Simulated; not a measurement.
According to PBE in a plane-wave PAW code, TiAl3 in the tetragonal phase (I4/mmm; Ti on 2a, Al on 2b, Al on 4d) relaxes to a = 3.845 Å, c = 8.622 Å. Al on 2b has 12 nearest neighbours from 2.72 Å (cuboctahedral); Al on 4d has 12 nearest neighbours from 2.72 Å (cuboctahedral). Its formation energy from the elements is -38 kJ/mol of atoms, with no fitted shifts.

Electronic character: metallic (no gap).

Measured, for comparison: ΔH_f (eV/atom) -0.38 [room temperature; 298 K; as given in Amanda Wang, Ryan Kingsbury, Matthew McDermott et al., Scientific Reports (2021), doi:10.1038/s41598-021-94550-5] against -0.39. The calculation is for a static lattice.

Symmetry was held in the PBE relaxation. The run is not spin-polarised. Axis ratios of metals converge slowly with the k-mesh, so a and c are less sure than the volume. The references are the lowest solids computed at this level, not always the standard phases.

Potentials: the later of the program's two PAW sets.
